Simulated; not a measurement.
# LiPH2 (triplet): correlated methods under varied settings at scale of all distances = 2.423

Aim: run LiPH2 (triplet) at one geometry under a spread of methods and options, and see what each costs and gives.

Method: the settings change from run to run; program: unnamed code, Gaussian basis.

34 further runs of the same task are left out: 19 for a known fault of the program, 11 that didn't finish, 4 set aside as unsound or not needed. Runs told in other sessions of the task aren't counted.

## (1) What is computed

The geometry derives from a PBE0/def2-TZVP stationary point (not a proven minimum). All distances are scaled together.

4 atoms, charge 0, spin multiplicity 3.

Atoms are counted from 1 here; the program's logs count them from 0.

No contacts short enough for the rule that draws bonds.

## (2) CCSD(T)/def2-SVPD

in.yaml

```yaml
crystal:
  periodic: [false, false, false]
  atoms:
    - {symbol: P, position_ang: [0.000000, 0.066187, 1.184740]}
    - {symbol: Li, position_ang: [0.000000, -0.002697, -6.245156]}
    - {symbol: H, position_ang: [0.000000, 1.221912, 4.450765]}
    - {symbol: H, position_ang: [0.000000, -3.237249, 2.148598]}
basis:
  gaussian: {orbitals: def2-SVPD}
magnetization: {spin_polarized: true, initial_magnetization: 2}
hamiltonian: {xc: {name: r2SCAN}}
correlation: {method: ccsd_t, electrons: valence, diis_vectors: 2}
scf: {lower_state_search: light}
output: {forces: true}
```

Launch:

```
$ dft run in.yaml --threads 1 --pin off --events-out ev --progress --plain --max-ram 2393MiB
```

Output (excerpt; [...] marks lines left out):

```text
Functional definition: r2SCAN
  name "r2SCAN"
  cite "Furness, Kaplan, Ning, Perdew & Sun, J. Phys. Chem. Lett. 11, 8208 (2020) doi:10.1021/acs.jpclett.0c02405"
  cite "Furness, Kaplan, Ning, Perdew & Sun, J. Phys. Chem. Lett. 11, 9248 (2020) doi:10.1021/acs.jpclett.0c03077"
  parent r2scan
[...]
540 factors; integrals over basis functions are off by at most 8.5e-4 eV
[...]
mean field -9513.17567147 eV, -349.6027576645 hartree, gradient 3.2e-6 eV, S^2 3.912901; 11 other end points of the search recorded, 0 dependent functions left out
5 core orbitals not correlated: weight in the atoms' cores, before any rotation towards them, 1.000 or more for the frozen orbitals, at most 0.000 for the correlated occupied ones
reference -9497.24203172 eV, -349.0172072040 hartree; 6, 4 occupied and 41, 43 virtual orbitals, 540 factors
second order -1.98285247 eV of doubles, -0.07751883 eV of singles
cycle   1  -2.45548076 eV  change   -3.9e-1 eV  update   4.7e-2
[...]
cycle  54  -2.57809976 eV  change    2.5e-7 eV  update   1.5e-6
perturbative correction -0.04734018 eV, -0.0017397194 hartree
[...]
Total energy: -9499.86747166 eV, -349.1136903420 hartree
Atom 0 at     0.000000     0.066187     1.184740 Å, force     0.000000    -0.044579     0.077338 eV/Å
Atom 1 at     0.000000    -0.002697    -6.245156 Å, force    -0.000000     0.000009     0.003226 eV/Å
Atom 2 at     0.000000     1.221912     4.450765 Å, force    -0.000000    -0.022501    -0.061632 eV/Å
Atom 3 at     0.000000    -3.237249     2.148598 Å, force    -0.000000     0.067070    -0.018932 eV/Å
Dipole moment:    -0.000000     0.007242    -0.013953 e Å
```

Run time: 26 s. Hardware: 1 thread of AMD EPYC 9B45, shared host.

From the report: ⟨S²⟩ of the determinant 3.913 (pure triplet: 2.00); correlation -2.6254 eV; T1 0.019; largest double amplitude 0.05. The determinant of CCSD(T) (⟨S²⟩ 3.91) is far from a pure spin state, so its energy mixes those of several spin states; high orders of coupled cluster remove much of that, low ones don't. The orbitals are Kohn-Sham ones, so correlation energy and T1 don't compare with those on Hartree-Fock orbitals.

## (3) CCSD/6-31G*

in.yaml

```yaml
crystal:
  periodic: [false, false, false]
  atoms:
    - {symbol: P, position_ang: [0.000000, 0.066187, 1.184740]}
    - {symbol: Li, position_ang: [0.000000, -0.002697, -6.245156]}
    - {symbol: H, position_ang: [0.000000, 1.221912, 4.450765]}
    - {symbol: H, position_ang: [0.000000, -3.237249, 2.148598]}
basis:
  gaussian: {orbitals: "6-31G*"}
magnetization: {spin_polarized: false, initial_magnetization: 2}
hamiltonian: {xc: {name: PBE}}
correlation: {method: ccsd, electrons: outside_noble_gas}
```

Same command.

Output (excerpt; [...] marks lines left out):

```text
Functional definition: PBE
  name "PBE"
  cite "Perdew, Burke & Ernzerhof, Phys. Rev. Lett. 77, 3865 (1996) doi:10.1103/PhysRevLett.77.3865"
  parent pbe
[...]
376 factors; integrals over basis functions are off by at most 2.0e-4 eV
[...]
mean field -9509.74793736 eV, -349.4767907595 hartree, gradient 2.9e-6 eV, S^2 2.000000; 17 other end points of the search recorded, 0 dependent functions left out
unrestricted determinant -9499.96509449 eV, -349.1172779148 hartree, S^2 3.9879
6 core orbitals not correlated: weight in the atoms' cores, before any rotation towards them, 1.000 or more for the frozen orbitals, at most 0.000 for the correlated occupied ones
reference -9492.57420819 eV, -348.8456678532 hartree; 5, 3 occupied and 27, 29 virtual orbitals, 376 factors
second order -7.00808671 eV of doubles, -0.72611382 eV of singles
cycle   1  -4.97056670 eV  change    -1.2e0 eV  update   1.5e-1
[...]
cycle 133  -9.18916765 eV  change   -1.1e-6 eV  update   9.2e-7
WARN: the results are in doubt because among natural orbitals the method converges to other amplitudes
Total energy: -9501.76337584 eV, -349.1833635356 hartree
In doubt: among natural orbitals the method converges to other amplitudes
```

Run time: 11 s. Hardware: 1 thread of AMD EPYC 9B45, shared host.

From the report: correlation -9.1892 eV; T1 0.340; largest double amplitude 0.62. The orbitals are Kohn-Sham ones, so correlation energy and T1 don't compare with those on Hartree-Fock orbitals. Mind the lines of doubt at the end of the log.

## (4) MRCISD+Q(relaxed)(10,6)/6-31G

Changes to in.yaml since step 3:

```diff
@@ -8,5 +8,4 @@
 basis:
-  gaussian: {orbitals: "6-31G*"}
+  gaussian: {orbitals: 6-31G}
 magnetization: {spin_polarized: false, initial_magnetization: 2}
-hamiltonian: {xc: {name: PBE}}
-correlation: {method: ccsd, electrons: outside_noble_gas}
+correlation: {method: fic_mrcisd_q_relaxed, electrons: valence, active_space: {window: {electrons: 10, orbitals: 6}}}
```

The command is unchanged.

Output:

```text
Functional definition: HF
  name "HF"
  cite "Fock, Z. Phys. 61, 126 (1930) doi:10.1007/BF01340294"
  parent pbe
  exchange = exact_x
  correlation = 0
332 factors; integrals over basis functions are off by at most 2.2e-4 eV
mean field evaluation 1: about -9490.8650 eV, gradient 8.1e0 eV
mean field evaluation 2: about -9490.8652 eV, gradient 8.1e0 eV
mean field evaluation 4: about -9491.7688 eV, gradient 4.9e0 eV
mean field evaluation 8: about -9491.8571 eV, gradient 2.3e0 eV
mean field evaluation 16: about -9491.9980 eV, gradient 1.2e0 eV
mean field evaluation 32: about -9493.9938 eV, gradient 4.1e-2 eV
mean field evaluation 64: about -9491.9660 eV, gradient 7.5e0 eV
mean field evaluation 96: about -9493.8398 eV, gradient 3.6e-4 eV
mean field evaluation 128: about -9488.3188 eV, gradient 1.6e1 eV
mean field evaluation 160: about -9492.2837 eV, gradient 5.8e0 eV
mean field evaluation 192: about -9493.8360 eV, gradient 2.6e-4 eV
mean field evaluation 224: about -9494.6834 eV, gradient 2.6e-1 eV
mean field evaluation 256: about -9493.4104 eV, gradient 4.4e-1 eV
mean field evaluation 288: about -9494.6735 eV, gradient 2.3e-1 eV
mean field evaluation 320: about -9494.3971 eV, gradient 3.0e0 eV
mean field evaluation 352: about -9493.3666 eV, gradient 1.4e-5 eV
mean field evaluation 384: about -9494.6593 eV, gradient 2.7e-1 eV
mean field evaluation 416: about -9491.8365 eV, gradient 2.5e-1 eV
mean field evaluation 448: about -9493.7924 eV, gradient 1.9e-2 eV
mean field -9494.69024126 eV, -348.9234306341 hartree, gradient 4.1e-6 eV, S^2 2.000000; 30 other end points of the search recorded, 0 dependent functions left out
[... 1 line left out ...]
state -9494.69024127 eV, -348.9234306345 hartree
contracted CI cycle   1: correlation -0.00000000 eV, -0.0000000000 hartree, residual 6.80e0 eV
contracted CI cycle   2: correlation -2.06832486 eV, -0.0760095366 hartree, residual 2.48e0 eV
contracted CI cycle   3: correlation -2.69442278 eV, -0.0990182107 hartree, residual 2.40e0 eV
contracted CI cycle   4: correlation -3.01572667 eV, -0.1108259110 hartree, residual 8.80e-1 eV
contracted CI cycle   5: correlation -3.04729027 eV, -0.1119858520 hartree, residual 3.68e-1 eV
contracted CI cycle   6: correlation -3.05222935 eV, -0.1121673599 hartree, residual 1.91e-1 eV
contracted CI cycle   7: correlation -3.05456223 eV, -0.1122530916 hartree, residual 1.41e-1 eV
contracted CI cycle   8: correlation 2.96405323 eV, 0.1089269472 hartree, residual 8.56e0 eV
contracted CI cycle   9: correlation -3.05618099 eV, -0.1123125800 hartree, residual 9.84e-2 eV
contracted CI cycle  10: correlation 2.94814803 eV, 0.1083424417 hartree, residual 8.55e0 eV
contracted CI cycle  11: correlation -3.05625003 eV, -0.1123151170 hartree, residual 7.19e-2 eV
contracted CI cycle  12: correlation 2.94813870 eV, 0.1083420989 hartree, residual 8.56e0 eV
contracted CI cycle  13: correlation -3.05625192 eV, -0.1123151866 hartree, residual 7.51e-2 eV
contracted CI cycle  14: correlation 2.94948874 eV, 0.1083917120 hartree, residual 8.55e0 eV
contracted CI cycle  15: correlation -3.05633900 eV, -0.1123183865 hartree, residual 5.30e-2 eV
contracted CI cycle  16: correlation -3.05661076 eV, -0.1123283735 hartree, residual 5.31e-2 eV
contracted CI cycle  17: correlation -3.05677418 eV, -0.1123343791 hartree, residual 4.73e-2 eV
contracted CI cycle  18: correlation -3.05690205 eV, -0.1123390784 hartree, residual 2.60e-2 eV
contracted CI cycle  19: correlation -3.05693117 eV, -0.1123401483 hartree, residual 1.17e-2 eV
contracted CI cycle  20: correlation -3.05693605 eV, -0.1123403277 hartree, residual 4.97e-3 eV
contracted CI cycle  21: correlation -3.05693753 eV, -0.1123403823 hartree, residual 2.20e-3 eV
contracted CI cycle  22: correlation -3.05693795 eV, -0.1123403976 hartree, residual 2.17e-3 eV
contracted CI cycle  23: correlation -3.05693823 eV, -0.1123404080 hartree, residual 1.20e-3 eV
contracted CI cycle  24: correlation -3.05693830 eV, -0.1123404103 hartree, residual 6.00e-4 eV
[... 1479 lines left out ...]
contracted CI cycle 255: correlation 5.75293889 eV, 0.2114166046 hartree, residual 1.09e1 eV
contracted CI cycle 256: correlation -5.87500361 eV, -0.2159024004 hartree, residual 1.67e0 eV
contracted CI cycle 257: correlation 5.75293889 eV, 0.2114166046 hartree, residual 1.09e1 eV
contracted CI cycle 258: correlation -5.87500361 eV, -0.2159024004 hartree, residual 1.67e0 eV
contracted CI cycle 259: correlation 5.75293889 eV, 0.2114166046 hartree, residual 1.09e1 eV
contracted CI cycle 260: correlation -5.87500361 eV, -0.2159024004 hartree, residual 1.67e0 eV
contracted CI cycle 261: correlation 5.75293889 eV, 0.2114166046 hartree, residual 1.09e1 eV
contracted CI cycle 262: correlation -5.87500361 eV, -0.2159024004 hartree, residual 1.67e0 eV
contracted CI cycle 263: correlation 5.75293889 eV, 0.2114166046 hartree, residual 1.09e1 eV
contracted CI cycle 264: correlation -5.87500361 eV, -0.2159024004 hartree, residual 1.67e0 eV
contracted CI cycle 265: correlation 5.75293889 eV, 0.2114166046 hartree, residual 1.09e1 eV
contracted CI cycle 266: correlation -5.87500361 eV, -0.2159024004 hartree, residual 1.67e0 eV
contracted CI cycle 267: correlation 5.75293889 eV, 0.2114166046 hartree, residual 1.09e1 eV
contracted CI cycle 268: correlation -5.87500361 eV, -0.2159024004 hartree, residual 1.67e0 eV
contracted CI cycle 269: correlation 5.75293889 eV, 0.2114166046 hartree, residual 1.09e1 eV
contracted CI cycle 270: correlation -5.87500361 eV, -0.2159024004 hartree, residual 1.67e0 eV
contracted CI cycle 271: correlation 5.75293889 eV, 0.2114166046 hartree, residual 1.09e1 eV
contracted CI cycle 272: correlation -5.87500361 eV, -0.2159024004 hartree, residual 1.67e0 eV
contracted CI cycle 273: correlation 5.75293889 eV, 0.2114166046 hartree, residual 1.09e1 eV
contracted CI cycle 274: correlation -5.87500361 eV, -0.2159024004 hartree, residual 1.67e0 eV
contracted CI cycle 275: correlation 5.75293889 eV, 0.2114166046 hartree, residual 1.09e1 eV
contracted CI cycle 276: correlation -5.87500361 eV, -0.2159024004 hartree, residual 1.67e0 eV
contracted CI cycle 277: correlation 5.75293889 eV, 0.2114166046 hartree, residual 1.09e1 eV
contracted CI cycle 278: correlation -5.87500361 eV, -0.2159024004 hartree, residual 1.67e0 eV
contracted CI cycle 279: correlation 5.75293889 eV, 0.2114166046 hartree, residual 1.09e1 eV
contracted CI cycle 280: correlation -5.87500361 eV, -0.2159024004 hartree, residual 1.67e0 eV
contracted CI cycle 281: correlation 5.75293889 eV, 0.2114166046 hartree, residual 1.09e1 eV
contracted CI cycle 282: correlation -5.87500361 eV, -0.2159024004 hartree, residual 1.67e0 eV
contracted CI cycle 283: correlation 5.75293889 eV, 0.2114166046 hartree, residual 1.09e1 eV
contracted CI cycle 284: correlation -5.87500361 eV, -0.2159024004 hartree, residual 1.67e0 eV
contracted CI cycle 285: correlation 5.75293889 eV, 0.2114166046 hartree, residual 1.09e1 eV
contracted CI cycle 286: correlation -5.87500361 eV, -0.2159024004 hartree, residual 1.67e0 eV
contracted CI cycle 287: correlation 5.75293889 eV, 0.2114166046 hartree, residual 1.09e1 eV
contracted CI cycle 288: correlation -5.87500361 eV, -0.2159024004 hartree, residual 1.67e0 eV
contracted CI cycle 289: correlation 5.75293889 eV, 0.2114166046 hartree, residual 1.09e1 eV
contracted CI cycle 290: correlation -5.87500361 eV, -0.2159024004 hartree, residual 1.67e0 eV
contracted CI cycle 291: correlation 5.75293889 eV, 0.2114166046 hartree, residual 1.09e1 eV
contracted CI cycle 292: correlation -5.87500361 eV, -0.2159024004 hartree, residual 1.67e0 eV
contracted CI cycle 293: correlation 5.75293889 eV, 0.2114166046 hartree, residual 1.09e1 eV
contracted CI cycle 294: correlation -5.87500361 eV, -0.2159024004 hartree, residual 1.67e0 eV
contracted CI cycle 295: correlation 5.75293889 eV, 0.2114166046 hartree, residual 1.09e1 eV
contracted CI cycle 296: correlation -5.87500361 eV, -0.2159024004 hartree, residual 1.67e0 eV
contracted CI cycle 297: correlation 5.75293889 eV, 0.2114166046 hartree, residual 1.09e1 eV
contracted CI cycle 298: correlation -5.87500361 eV, -0.2159024004 hartree, residual 1.67e0 eV
contracted CI cycle 299: correlation 5.75293889 eV, 0.2114166046 hartree, residual 1.09e1 eV
contracted CI cycle 300: correlation -5.87500361 eV, -0.2159024004 hartree, residual 1.67e0 eV
state -9492.02103495 eV, -348.8253391114 hartree; corrected -9503.66611536 eV, -349.2532879231 hartree
state -9493.95137528 eV, -348.8962778101 hartree; corrected -9500.21210894 eV, -349.1263555285 hartree
the orbitals are reached from a further start. From the first start the search ends at -9494.69024127 eV, -348.9234306345 hartree
WARN: the results are in doubt because another end's mean lies 0.739 eV lower, and its corrected mean 11.405 eV higher
Total energy: -9500.21210894 eV, -349.1263555285 hartree
In doubt: another end's mean lies 0.739 eV lower, and its corrected mean 11.405 eV higher
```

It took 12 s on 1 thread of AMD EPYC 9B45, shared host.

From the report: 26 determinants; active occupations 2.00, 2.00, 2.00, 2.00, 1.00, 1.00. The program marks this result as in doubt; its last lines say why.

## (5) The runs in one table

 † marks a result that the program doubts.

```tsv
level	correlated	functions	energy (eV)	time
CCSD(T)/def2-SVPD (on r2SCAN orbitals)	valence	52	-9499.8675	26 s
CCSD/6-31G* (on PBE orbitals) †	outside noble gas	38	-9501.7634	11 s
MRCISD+Q(relaxed)(10,6)/6-31G †	valence	26	-9500.2121	12 s
```

## (6) Outcome

| quantity | value |
| --- | --- |
| runs | 3 |
| quickest | CCSD/6-31G* (on PBE orbitals) †, 11 s |
| slowest | CCSD(T)/def2-SVPD (on r2SCAN orbitals), 26 s |

**Reading.** Total energies in different bases, with other cores or another treatment of relativity can't be set against each other. CCSD(T)/def2-SVPD (on r2SCAN orbitals) took 2 times as long as CCSD/6-31G* (on PBE orbitals) †; the jobs differ in more than the method.
